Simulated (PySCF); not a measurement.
# HCl (hydrogen chloride): SVWN5/def2-TZVPPD

What is the vertical electron affinity of HCl (hydrogen chloride) at SVWN5/def2-TZVPPD? 

The results are computed with PySCF 2.14.0.

4 further runs of the same task are left out: 4 set aside as unsound or not needed. Runs told in other sessions of the task aren't counted.

**Measured values to compare with.**

NIST CCCBDB; in doubt, as an older value, an estimate or one at odds with other calculations quotes, for the gas: dipole moment 1.08 D.

How close the calculation comes is told below.

## 1. The system as given

HCl has 2 atoms, charge 0, and is taken as a singlet. As SMILES, `Cl`. Geometry: relaxed at PBE0-D4/def2-TZVP.

Bond lengths: Cl1–H2 1.279 Å.

## 2. A single-point energy at SVWN5/def2-TZVPPD

input.py

```python
from pyscf import gto, dft

mol = gto.M(
    atom=[
    ('Cl', (0.546000, -0.178500, 0.280800)),
    ('H', (-0.546000, 0.178500, -0.280800)),
],
    basis='def2-tzvppd',
    verbose=4,
    max_memory=1860,
    charge=0,
)

ks = dft.RKS(mol)
ks.xc = 'svwn'
ks.conv_tol = 1e-10
ks.grids.level = 5
ks.kernel()
if not ks.converged:
    ks = ks.newton().run(ks.mo_coeff, ks.mo_occ)

e_final = ks.e_tot
print('E(%s) = %.9f' % ('SVWN5', e_final))
```

Command:

```bash
$ OMP_NUM_THREADS=1 python input.py
```

Output:

```text
PySCF version 2.14.0

[INPUT] num. atoms = 2
[INPUT] num. electrons = 18
[INPUT] charge = 0
[INPUT] spin (= nelec alpha-beta = 2S) = 0
[INPUT] symmetry False subgroup None
[INPUT] Mole.unit = angstrom
[INPUT] Symbol           X                Y                Z      unit          X                Y                Z       unit  Magmom
[INPUT]  1 Cl     0.546000000000  -0.178500000000   0.280800000000 AA    1.031790464013  -0.337316113235   0.530635095778 Bohr   0.0
[INPUT]  2 H     -0.546000000000   0.178500000000  -0.280800000000 AA   -1.031790464013   0.337316113235  -0.530635095778 Bohr   0.0

nuclear repulsion = 7.03477695309743
number of shells = 24
number of NR pGTOs = 91
number of NR cGTOs = 68
basis = def2-tzvppd
ecp = {}

******** <class 'pyscf.dft.rks.RKS'> ********
method = RKS
initial guess = minao
damping factor = 0
level_shift factor = 0
DIIS = <class 'pyscf.scf.diis.CDIIS'>
diis_start_cycle = 1
diis_space = 8
diis_damp = 0
SCF conv_tol = 1e-10
SCF conv_tol_grad = None
SCF max_cycles = 50
direct_scf = True
direct_scf_tol = 1e-13
XC library pyscf.dft.libxc version 7.0.0
    S. Lehtola, C. Steigemann, M. J.T. Oliveira, and M. A.L. Marques.,  SoftwareX 7, 1–5 (2018)
XC functionals = svwn
    P. A. M. Dirac.,  Math. Proc. Cambridge Philos. Soc. 26, 376 (1930)
    F. Bloch.,  Z. Phys. 57, 545 (1929)
    S. H. Vosko, L. Wilk, and M. Nusair.,  Can. J. Phys. 58, 1200 (1980)
radial grids:
    Treutler-Ahlrichs [JCP 102, 346 (1995); DOI:10.1063/1.469408] (M4) radial grids

becke partition: Becke, JCP 88, 2547 (1988); DOI:10.1063/1.454033
pruning grids: <function nwchem_prune>
grids dens level: 5
symmetrized grids: False
atomic radii adjust function: <function treutler_atomic_radii_adjust>
small_rho_cutoff = 0
Set gradient conv threshold to 1e-05
Initial guess from minao.
tot grids = 66592
init E= -459.280907008671
  HOMO = -0.342649745519128  LUMO = -0.0396920177804212  gap/eV = 8.24390
cycle= 1 E= -459.309142426136  delta_E= -0.0282  |g|= 0.204  |ddm|= 0.721
  HOMO = -0.256818046267283  LUMO = -0.0300433918192304  gap/eV = 6.17085
cycle= 2 E= -459.301000785225  delta_E= 0.00814  |g|= 0.28  |ddm|=  0.4
  HOMO = -0.297227391844245  LUMO = -0.0378214541138036  gap/eV = 7.05880
cycle= 3 E= -459.321225985367  delta_E= -0.0202  |g|= 0.0313  |ddm|= 0.221
  HOMO = -0.300088437434945  LUMO = -0.0388798830558592  gap/eV = 7.10785
cycle= 4 E= -459.321313812025  delta_E= -8.78e-05  |g|= 0.0123  |ddm|= 0.0187
  HOMO = -0.299302009304385  LUMO = -0.0381159564540781  gap/eV = 7.10723
cycle= 5 E= -459.321344283159  delta_E= -3.05e-05  |g|= 0.00146  |ddm|= 0.00738
  HOMO = -0.299416295716886  LUMO = -0.0382630437364959  gap/eV = 7.10634
cycle= 6 E= -459.321344851135  delta_E= -5.68e-07  |g|= 0.00011  |ddm|= 0.00102
  HOMO = -0.299413731768901  LUMO = -0.0382541843956155  gap/eV = 7.10651
cycle= 7 E= -459.321344855518  delta_E= -4.38e-09  |g|= 6.34e-06  |ddm|= 9.89e-05
  HOMO = -0.299415763074401  LUMO = -0.0382557506844563  gap/eV = 7.10653
cycle= 8 E= -459.321344855527  delta_E= -9.21e-12  |g|= 5.21e-07  |ddm|= 6.82e-06
  HOMO = -0.299415598079157  LUMO = -0.0382555751178302  gap/eV = 7.10653
Extra cycle  E= -459.321344855524  delta_E= 2.79e-12  |g|= 4.38e-07  |ddm|= 9.41e-07
converged SCF energy = -459.321344855524
E(SVWN5) = -459.321344856
```

It took 2 s on 1 thread of Arm Neoverse V1, shared host; peak memory 0.2 GiB.

## 3. The doublet anion, same level

calc.py

```python
from pyscf import gto, dft

molecule = gto.M(
    atom='''
Cl       0.546000      -0.178500       0.280800
H       -0.546000       0.178500      -0.280800
''',
    basis='def2-tzvppd',
    verbose=4,
    spin=1,
    charge=-1,
    max_memory=1860,
)

calc0 = dft.UKS(molecule)
calc0.xc = 'svwn'
calc0.conv_tol = 1e-10
calc0.grids.level = 5
calc0.kernel()
if not calc0.converged:
    calc0 = calc0.newton().run(calc0.mo_coeff, calc0.mo_occ)

etot = calc0.e_tot
print('Final energy', etot)
```

Command:

```bash
$ OMP_NUM_THREADS=1 python calc.py
```

Output:

```text
PySCF version 2.14.0

[INPUT] num. atoms = 2
[INPUT] num. electrons = 19
[INPUT] charge = -1
[INPUT] spin (= nelec alpha-beta = 2S) = 1
[INPUT] symmetry False subgroup None
[INPUT] Mole.unit = angstrom
[INPUT] Symbol           X                Y                Z      unit          X                Y                Z       unit  Magmom
[INPUT]  1 Cl     0.546000000000  -0.178500000000   0.280800000000 AA    1.031790464013  -0.337316113235   0.530635095778 Bohr   0.0
[INPUT]  2 H     -0.546000000000   0.178500000000  -0.280800000000 AA   -1.031790464013   0.337316113235  -0.530635095778 Bohr   0.0

nuclear repulsion = 7.03477695309743
number of shells = 24
number of NR pGTOs = 91
number of NR cGTOs = 68
basis = def2-tzvppd
ecp = {}

[... 81 lines left out ...]
converged SCF energy = -459.277931312647  <S^2> = 0.75037173  2S+1 = 2.0003717
Final energy -459.2779313126467
```

It took 3.9 s on 1 thread of Arm Neoverse V1, shared host; peak memory 0.2 GiB.

## 4. What came out

Level: SVWN5/def2-TZVPPD.

| quantity | value |
| --- | --- |
| singlet HCl: total energy | -459.32134 Eh |
| singlet HCl: dipole moment | 1.11 D |
| singlet HCl: HOMO energy | -8.15 eV |
| singlet HCl: LUMO energy | -1.04 eV |
| singlet HCl: HOMO–LUMO gap | 7.11 eV |
| doublet anion: total energy | -459.27793 Eh |
| doublet anion: HOMO energy (highest over α and β) | 3.40 eV |
| doublet anion: LUMO energy (lowest over α and β) | 4.11 eV |
| doublet anion: ⟨S²⟩ | 0.750 |
| vertical electron affinity (to the doublet anion) | -1.181 eV |

The anion lies 1.18 eV (27 kcal/mol) above the neutral: the electron isn't bound at this level, and such a value depends on the basis. At SVWN5/def2-TZVPPD: Experiment gives 1.08 D for the dipole moment (NIST CCCBDB; in doubt, as an older value, an estimate or one at odds with other calculations), so the computed value is 0.03 D (3 %) too high. The HOMO (doublet anion) lies at positive energy, 3.40 eV, from the functional's self-interaction, a short basis or an electron that isn't bound; only total energies against the neutral tell.
